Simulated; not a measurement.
# SiNHO (singlet): PBE, r2SCAN, PBE0, B3LYP, wB97M-V, B2PLYP, PBE-QIDH over vertical spin and charge gaps and displaced geometries, cc-pVDZ, part 2 of 3

Gaussian basis; cc-pVDZ, all electrons in the functionals, frozen cores in the correlation of double hybrids and RPA. The steps go on from the part before.

**14. PBE0, charge 1, doublet**

File in.yaml:

```yaml
crystal:
  periodic: [false, false, false]
  atoms:
    - {symbol: N, position_ang: [0.000012, -0.239716, 0.953850]}
    - {symbol: Si, position_ang: [0.000042, -0.027109, -0.589510]}
    - {symbol: O, position_ang: [-0.000001, -0.130416, -2.095112]}
    - {symbol: H, position_ang: [-0.000052, 0.397241, 1.730772]}
basis:
  gaussian: {orbitals: cc-pVDZ}
total_charge: 1
magnetization: {spin_polarized: true, initial_magnetization: 1}
hamiltonian: {xc: {name: PBE0}}
output: {orbitals: {seedname: orbitals}}
```

Launch:

```sh
> dft run in.yaml --threads 1 --pin off --events-out ev --progress --plain --max-ram 2393MiB
```

The log of the run (excerpt; [...] marks lines left out):

```text
Functional definition: PBE0
  name "PBE0"
  cite "Adamo & Barone, J. Chem. Phys. 110, 6158 (1999) doi:10.1063/1.478522"
  cite "Perdew, Burke & Ernzerhof, Phys. Rev. Lett. 77, 3865 (1996) doi:10.1103/PhysRevLett.77.3865"
  parent pbe
[...]
492 factors; integrals over basis functions are off by at most 9.8e-4 eV
[...]
mean field -11411.53572111 eV, -419.3662027342 hartree, gradient 1.6e-5 eV, S^2 0.778331; 4 other end points of the search recorded, 0 dependent functions left out
reference -11411.53574114 eV, -419.3662034703 hartree; 15, 14 occupied and 36, 37 virtual orbitals, 492 factors
Total energy: -11411.53574114 eV, -419.3662034703 hartree
```

It took 3.3 s on 1 thread of Arm Neoverse V1, shared host.

From the report: ⟨S²⟩ of the determinant 0.778 (pure doublet: 0.75).

From charge 0, singlet: +1029.7 kJ/mol.

**15. PBE0, displaced geometry v1**

File in.yaml:

```yaml
crystal:
  periodic: [false, false, false]
  atoms:
    - {symbol: N, position_ang: [0.002349, -0.241561, 0.976071]}
    - {symbol: Si, position_ang: [0.001546, -0.045096, -0.578442]}
    - {symbol: O, position_ang: [0.049467, -0.089093, -2.126657]}
    - {symbol: H, position_ang: [-0.053361, 0.375750, 1.729029]}
basis:
  gaussian: {orbitals: cc-pVDZ}
hamiltonian: {xc: {name: PBE0}}
output: {orbitals: {seedname: orbitals}}
```

Same command.

The log of the run (excerpt; [...] marks lines left out):

```text
Functional definition: PBE0
  name "PBE0"
  cite "Adamo & Barone, J. Chem. Phys. 110, 6158 (1999) doi:10.1063/1.478522"
  cite "Perdew, Burke & Ernzerhof, Phys. Rev. Lett. 77, 3865 (1996) doi:10.1103/PhysRevLett.77.3865"
  parent pbe
[...]
494 factors; integrals over basis functions are off by at most 8.4e-4 eV
[...]
mean field -11422.19744634 eV, -419.7580139094 hartree, gradient 7.0e-6 eV, S^2 0.000000; 0 other end points of the search recorded, 0 dependent functions left out
reference -11422.19746519 eV, -419.7580146021 hartree; 15, 15 occupied and 36, 36 virtual orbitals, 494 factors
Total energy: -11422.19746519 eV, -419.7580146021 hartree
```

It took 0.87 s on 1 thread of Arm Neoverse V1, shared host.

From charge 0, singlet: +1.0 kJ/mol.

**16. PBE0, displaced geometry v2**

File in.yaml:

```yaml
crystal:
  periodic: [false, false, false]
  atoms:
    - {symbol: N, position_ang: [0.102322, -0.137605, 1.538802]}
    - {symbol: Si, position_ang: [-0.062522, 0.083376, 0.007036]}
    - {symbol: O, position_ang: [0.014055, -0.052355, -1.506747]}
    - {symbol: H, position_ang: [0.097113, 0.420033, 2.337351]}
basis:
  gaussian: {orbitals: cc-pVDZ}
hamiltonian: {xc: {name: PBE0}}
output: {orbitals: {seedname: orbitals}}
```

Launched as before.

The log of the run (excerpt; [...] marks lines left out):

```text
Functional definition: PBE0
  name "PBE0"
  cite "Adamo & Barone, J. Chem. Phys. 110, 6158 (1999) doi:10.1063/1.478522"
  cite "Perdew, Burke & Ernzerhof, Phys. Rev. Lett. 77, 3865 (1996) doi:10.1103/PhysRevLett.77.3865"
  parent pbe
[...]
493 factors; integrals over basis functions are off by at most 8.5e-4 eV
[...]
mean field -11422.15921210 eV, -419.7566088270 hartree, gradient 8.8e-6 eV, S^2 0.000000; 0 other end points of the search recorded, 0 dependent functions left out
reference -11422.15923081 eV, -419.7566095147 hartree; 15, 15 occupied and 36, 36 virtual orbitals, 493 factors
Total energy: -11422.15923081 eV, -419.7566095147 hartree
```

Wall time 0.87 s (1 thread of Arm Neoverse V1, shared host).

From charge 0, singlet: +4.7 kJ/mol.

**17. B3LYP, charge 0, singlet**

File in.yaml:

```yaml
crystal:
  periodic: [false, false, false]
  atoms:
    - {symbol: N, position_ang: [0.000012, -0.239716, 0.953850]}
    - {symbol: Si, position_ang: [0.000042, -0.027109, -0.589510]}
    - {symbol: O, position_ang: [-0.000001, -0.130416, -2.095112]}
    - {symbol: H, position_ang: [-0.000052, 0.397241, 1.730772]}
basis:
  gaussian: {orbitals: cc-pVDZ}
hamiltonian: {xc: {name: B3LYP}}
```

The command is unchanged.

The log of the run (excerpt; [...] marks lines left out):

```text
Functional definition: B3LYP
  name "B3LYP"
  cite "Stephens, Devlin, Chabalowski & Frisch, J. Phys. Chem. 98, 11623 (1994) doi:10.1021/j100096a001"
  cite "Becke, Phys. Rev. A 38, 3098 (1988) doi:10.1103/PhysRevA.38.3098"
  cite "Lee, Yang & Parr, Phys. Rev. B 37, 785 (1988) doi:10.1103/PhysRevB.37.785"
  cite "Vosko, Wilk & Nusair, Can. J. Phys. 58, 1200 (1980) doi:10.1139/p80-159"
[...]
493 factors; integrals over basis functions are off by at most 9.8e-4 eV
[...]
mean field -11429.93770885 eV, -420.0424633103 hartree, gradient 9.2e-6 eV, S^2 0.000000; 0 other end points of the search recorded, 0 dependent functions left out
reference -11429.93788314 eV, -420.0424697153 hartree; 15, 15 occupied and 36, 36 virtual orbitals, 493 factors
Total energy: -11429.93788314 eV, -420.0424697153 hartree
```

It took 0.9 s on 1 thread of Arm Neoverse V1, shared host.

**18. B3LYP, charge 0, triplet**

Edit in.yaml of step 17 so:

```diff
@@ -9,2 +9,3 @@
   gaussian: {orbitals: cc-pVDZ}
+magnetization: {spin_polarized: true, initial_magnetization: 2}
 hamiltonian: {xc: {name: B3LYP}}
```

Same command.

The log of the run (excerpt; [...] marks lines left out):

```text
Functional definition: B3LYP
  name "B3LYP"
  cite "Stephens, Devlin, Chabalowski & Frisch, J. Phys. Chem. 98, 11623 (1994) doi:10.1021/j100096a001"
  cite "Becke, Phys. Rev. A 38, 3098 (1988) doi:10.1103/PhysRevA.38.3098"
  cite "Lee, Yang & Parr, Phys. Rev. B 37, 785 (1988) doi:10.1103/PhysRevB.37.785"
  cite "Vosko, Wilk & Nusair, Can. J. Phys. 58, 1200 (1980) doi:10.1139/p80-159"
[...]
494 factors; integrals over basis functions are off by at most 9.8e-4 eV
[...]
mean field -11426.59947334 eV, -419.9197854179 hartree, gradient 1.3e-5 eV, S^2 2.013404; 2 other end points of the search recorded, 0 dependent functions left out
reference -11426.59965255 eV, -419.9197920038 hartree; 16, 14 occupied and 35, 37 virtual orbitals, 494 factors
Total energy: -11426.59965255 eV, -419.9197920038 hartree
```

Wall time 2.8 s (1 thread of Arm Neoverse V1, shared host).

From the report: ⟨S²⟩ of the determinant 2.013 (pure triplet: 2.00).

From charge 0, singlet: +322.1 kJ/mol.

**19. B3LYP, charge 1, doublet**

Edit in.yaml of step 18 so:

```diff
@@ -9,3 +9,4 @@
   gaussian: {orbitals: cc-pVDZ}
-magnetization: {spin_polarized: true, initial_magnetization: 2}
+total_charge: 1
+magnetization: {spin_polarized: true, initial_magnetization: 1}
 hamiltonian: {xc: {name: B3LYP}}
```

Launched as before.

The log of the run (excerpt; [...] marks lines left out):

```text
Functional definition: B3LYP
  name "B3LYP"
  cite "Stephens, Devlin, Chabalowski & Frisch, J. Phys. Chem. 98, 11623 (1994) doi:10.1021/j100096a001"
  cite "Becke, Phys. Rev. A 38, 3098 (1988) doi:10.1103/PhysRevA.38.3098"
  cite "Lee, Yang & Parr, Phys. Rev. B 37, 785 (1988) doi:10.1103/PhysRevB.37.785"
  cite "Vosko, Wilk & Nusair, Can. J. Phys. 58, 1200 (1980) doi:10.1139/p80-159"
[...]
492 factors; integrals over basis functions are off by at most 9.8e-4 eV
[...]
mean field -11419.29206944 eV, -419.6512432778 hartree, gradient 8.0e-6 eV, S^2 0.774686; 2 other end points of the search recorded, 0 dependent functions left out
reference -11419.29224455 eV, -419.6512497131 hartree; 15, 14 occupied and 36, 37 virtual orbitals, 492 factors
Total energy: -11419.29224455 eV, -419.6512497131 hartree
```

Wall time 2.6 s (1 thread of Arm Neoverse V1, shared host).

From the report: ⟨S²⟩ of the determinant 0.775 (pure doublet: 0.75).

From charge 0, singlet: +1027.1 kJ/mol.

**20. B3LYP, displaced geometry v1**

File in.yaml:

```yaml
crystal:
  periodic: [false, false, false]
  atoms:
    - {symbol: N, position_ang: [0.002349, -0.241561, 0.976071]}
    - {symbol: Si, position_ang: [0.001546, -0.045096, -0.578442]}
    - {symbol: O, position_ang: [0.049467, -0.089093, -2.126657]}
    - {symbol: H, position_ang: [-0.053361, 0.375750, 1.729029]}
basis:
  gaussian: {orbitals: cc-pVDZ}
hamiltonian: {xc: {name: B3LYP}}
```

The command is unchanged.

The log of the run (excerpt; [...] marks lines left out):

```text
Functional definition: B3LYP
  name "B3LYP"
  cite "Stephens, Devlin, Chabalowski & Frisch, J. Phys. Chem. 98, 11623 (1994) doi:10.1021/j100096a001"
  cite "Becke, Phys. Rev. A 38, 3098 (1988) doi:10.1103/PhysRevA.38.3098"
  cite "Lee, Yang & Parr, Phys. Rev. B 37, 785 (1988) doi:10.1103/PhysRevB.37.785"
  cite "Vosko, Wilk & Nusair, Can. J. Phys. 58, 1200 (1980) doi:10.1139/p80-159"
[...]
494 factors; integrals over basis functions are off by at most 8.4e-4 eV
[...]
mean field -11429.93441105 eV, -420.0423421183 hartree, gradient 8.3e-6 eV, S^2 0.000000; 0 other end points of the search recorded, 0 dependent functions left out
reference -11429.93458426 eV, -420.0423484838 hartree; 15, 15 occupied and 36, 36 virtual orbitals, 494 factors
Total energy: -11429.93458426 eV, -420.0423484838 hartree
```

Wall time 0.9 s (1 thread of Arm Neoverse V1, shared host).

From charge 0, singlet: +0.3 kJ/mol.

**21. B3LYP, displaced geometry v2**

File in.yaml:

```yaml
crystal:
  periodic: [false, false, false]
  atoms:
    - {symbol: N, position_ang: [0.102322, -0.137605, 1.538802]}
    - {symbol: Si, position_ang: [-0.062522, 0.083376, 0.007036]}
    - {symbol: O, position_ang: [0.014055, -0.052355, -1.506747]}
    - {symbol: H, position_ang: [0.097113, 0.420033, 2.337351]}
basis:
  gaussian: {orbitals: cc-pVDZ}
hamiltonian: {xc: {name: B3LYP}}
```

Same command.

The log of the run (excerpt; [...] marks lines left out):

```text
Functional definition: B3LYP
  name "B3LYP"
  cite "Stephens, Devlin, Chabalowski & Frisch, J. Phys. Chem. 98, 11623 (1994) doi:10.1021/j100096a001"
  cite "Becke, Phys. Rev. A 38, 3098 (1988) doi:10.1103/PhysRevA.38.3098"
  cite "Lee, Yang & Parr, Phys. Rev. B 37, 785 (1988) doi:10.1103/PhysRevB.37.785"
  cite "Vosko, Wilk & Nusair, Can. J. Phys. 58, 1200 (1980) doi:10.1139/p80-159"
[...]
493 factors; integrals over basis functions are off by at most 8.5e-4 eV
[...]
mean field -11429.89255189 eV, -420.0408038227 hartree, gradient 9.3e-6 eV, S^2 0.000000; 0 other end points of the search recorded, 0 dependent functions left out
reference -11429.89272604 eV, -420.0408102225 hartree; 15, 15 occupied and 36, 36 virtual orbitals, 493 factors
Total energy: -11429.89272604 eV, -420.0408102225 hartree
```

Wall time 0.9 s (1 thread of Arm Neoverse V1, shared host).

From charge 0, singlet: +4.4 kJ/mol.

**22. wB97M-V, charge 0, singlet**

File in.yaml:

```yaml
crystal:
  periodic: [false, false, false]
  atoms:
    - {symbol: N, position_ang: [0.000012, -0.239716, 0.953850]}
    - {symbol: Si, position_ang: [0.000042, -0.027109, -0.589510]}
    - {symbol: O, position_ang: [-0.000001, -0.130416, -2.095112]}
    - {symbol: H, position_ang: [-0.000052, 0.397241, 1.730772]}
basis:
  gaussian: {orbitals: cc-pVDZ}
hamiltonian: {xc: {name: wB97M-V}}
output: {orbitals: {seedname: orbitals}}
```

The command is unchanged.

The log of the run (excerpt; [...] marks lines left out):

```text
Functional definition: wB97M-V
  name "wB97M-V"
  cite "Mardirossian & Head-Gordon, J. Chem. Phys. 144, 214110 (2016) doi:10.1063/1.4952647"
  cite "Becke, J. Chem. Phys. 107, 8554 (1997) doi:10.1063/1.475007"
  cite "Vydrov & Van Voorhis, J. Chem. Phys. 133, 244103 (2010) doi:10.1063/1.3521275"
  # Of w^i u^j: cxij and so on, Table III.
[...]
  gx(w, u) = 1 - cx + cx01*u + cx10*w
[...]
493 factors; integrals over basis functions are off by at most 9.8e-4 eV
138 factors; integrals over basis functions are off by at most 1.5e-5 eV
[...]
mean field -11428.06028186 eV, -419.9734691408 hartree, gradient 2.8e-5 eV, S^2 0.000000; 0 other end points of the search recorded, 0 dependent functions left out
reference -11428.06031312 eV, -419.9734702896 hartree; 15, 15 occupied and 36, 36 virtual orbitals, 493 factors
Total energy: -11428.06031312 eV, -419.9734702896 hartree
```

Run time: 3.9 s. Hardware: 1 thread of Arm Neoverse V1, shared host.

**23. wB97M-V, charge 0, triplet**

Edit in.yaml of step 22 so:

```diff
@@ -9,2 +9,3 @@
   gaussian: {orbitals: cc-pVDZ}
+magnetization: {spin_polarized: true, initial_magnetization: 2}
 hamiltonian: {xc: {name: wB97M-V}}
```

Same command.

The log of the run (excerpt; [...] marks lines left out):

```text
Functional definition: wB97M-V
  name "wB97M-V"
  cite "Mardirossian & Head-Gordon, J. Chem. Phys. 144, 214110 (2016) doi:10.1063/1.4952647"
  cite "Becke, J. Chem. Phys. 107, 8554 (1997) doi:10.1063/1.475007"
  cite "Vydrov & Van Voorhis, J. Chem. Phys. 133, 244103 (2010) doi:10.1063/1.3521275"
  # Of w^i u^j: cxij and so on, Table III.
[...]
  gx(w, u) = 1 - cx + cx01*u + cx10*w
[...]
494 factors; integrals over basis functions are off by at most 9.8e-4 eV
138 factors; integrals over basis functions are off by at most 1.5e-5 eV
[...]
mean field -11424.54334610 eV, -419.8442241355 hartree, gradient 1.9e-5 eV, S^2 2.010473; 4 other end points of the search recorded, 0 dependent functions left out
reference -11424.54337662 eV, -419.8442252571 hartree; 16, 14 occupied and 35, 37 virtual orbitals, 494 factors
Total energy: -11424.54337662 eV, -419.8442252571 hartree
```

Run time: 15 s. Hardware: 1 thread of Arm Neoverse V1, shared host.

From the report: ⟨S²⟩ of the determinant 2.010 (pure triplet: 2.00).

From charge 0, singlet: +339.3 kJ/mol.

**24. wB97M-V, charge 1, doublet**

Edit in.yaml of step 23 so:

```diff
@@ -9,3 +9,4 @@
   gaussian: {orbitals: cc-pVDZ}
-magnetization: {spin_polarized: true, initial_magnetization: 2}
+total_charge: 1
+magnetization: {spin_polarized: true, initial_magnetization: 1}
 hamiltonian: {xc: {name: wB97M-V}}
```

Same command.

The log of the run (excerpt; [...] marks lines left out):

```text
Functional definition: wB97M-V
  name "wB97M-V"
  cite "Mardirossian & Head-Gordon, J. Chem. Phys. 144, 214110 (2016) doi:10.1063/1.4952647"
  cite "Becke, J. Chem. Phys. 107, 8554 (1997) doi:10.1063/1.475007"
  cite "Vydrov & Van Voorhis, J. Chem. Phys. 133, 244103 (2010) doi:10.1063/1.3521275"
  # Of w^i u^j: cxij and so on, Table III.
[...]
  gx(w, u) = 1 - cx + cx01*u + cx10*w
[...]
492 factors; integrals over basis functions are off by at most 9.8e-4 eV
138 factors; integrals over basis functions are off by at most 1.5e-5 eV
[...]
mean field -11417.33737001 eV, -419.5794093988 hartree, gradient 7.1e-6 eV, S^2 0.766783; 4 other end points of the search recorded, 0 dependent functions left out
reference -11417.33740071 eV, -419.5794105268 hartree; 15, 14 occupied and 36, 37 virtual orbitals, 492 factors
Total energy: -11417.33740071 eV, -419.5794105268 hartree
```

It took 16 s on 1 thread of Arm Neoverse V1, shared host.

From the report: ⟨S²⟩ of the determinant 0.767 (pure doublet: 0.75).

From charge 0, singlet: +1034.6 kJ/mol.

**25. wB97M-V, displaced geometry v1**

File in.yaml:

```yaml
crystal:
  periodic: [false, false, false]
  atoms:
    - {symbol: N, position_ang: [0.002349, -0.241561, 0.976071]}
    - {symbol: Si, position_ang: [0.001546, -0.045096, -0.578442]}
    - {symbol: O, position_ang: [0.049467, -0.089093, -2.126657]}
    - {symbol: H, position_ang: [-0.053361, 0.375750, 1.729029]}
basis:
  gaussian: {orbitals: cc-pVDZ}
hamiltonian: {xc: {name: wB97M-V}}
output: {orbitals: {seedname: orbitals}}
```

Launched as before.

The log of the run (excerpt; [...] marks lines left out):

```text
Functional definition: wB97M-V
  name "wB97M-V"
  cite "Mardirossian & Head-Gordon, J. Chem. Phys. 144, 214110 (2016) doi:10.1063/1.4952647"
  cite "Becke, J. Chem. Phys. 107, 8554 (1997) doi:10.1063/1.475007"
  cite "Vydrov & Van Voorhis, J. Chem. Phys. 133, 244103 (2010) doi:10.1063/1.3521275"
  # Of w^i u^j: cxij and so on, Table III.
[...]
  gx(w, u) = 1 - cx + cx01*u + cx10*w
[...]
494 factors; integrals over basis functions are off by at most 8.4e-4 eV
138 factors; integrals over basis functions are off by at most 1.6e-5 eV
[...]
mean field -11428.04467973 eV, -419.9728957731 hartree, gradient 4.4e-5 eV, S^2 0.000000; 0 other end points of the search recorded, 0 dependent functions left out
reference -11428.04471090 eV, -419.9728969188 hartree; 15, 15 occupied and 36, 36 virtual orbitals, 494 factors
Total energy: -11428.04471090 eV, -419.9728969188 hartree
```

Wall time 3.9 s (1 thread of Arm Neoverse V1, shared host).

From charge 0, singlet: +1.5 kJ/mol.

(Continued in part 3 of 3.)
